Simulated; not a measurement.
System: chalcopyrite AgAlS2. Method: r²SCAN (plane waves, PAW).

Settings: plane-wave cutoff 560 eV, 8×8×8 k mesh, Fermi–Dirac smearing 0.01 eV, no spin polarisation, scalar-relativistic PAW data made under PBE.

Cell (measured lattice):

```
CELL_PARAMETERS angstrom
     -2.86000     2.86000     5.06500
      2.86000    -2.86000     5.06500
      2.86000     2.86000    -5.06500
ATOMIC_POSITIONS crystal
  Al 0.50000 0.50000 0.00000
  Al 0.25000 0.75000 0.50000
  Ag 0.00000 0.00000 0.00000
  Ag 0.75000 0.25000 0.50000
  S  0.87500 0.83722 0.46222
  S  0.16278 0.62500 0.03778
  S  0.37500 0.41278 0.53778
  S  0.58722 0.12500 0.96222
```

Task: Estimate the band gap that the calculation returns.

Result: 
band gap: 2.50 eV

Measured, for comparison: band gap 3.6 eV (temperature not stated, no zero-point or thermal correction, direct or pseudo-direct at Γ; as tabulated in Ghosh et al. (2024), arXiv:2401.16805).

Note: cell and atoms aren't relaxed at this level (largest force component 0.38 eV/Å, pressure 1.3 GPa).

Spin–orbit coupling is not included.

Computed values are for the static lattice.
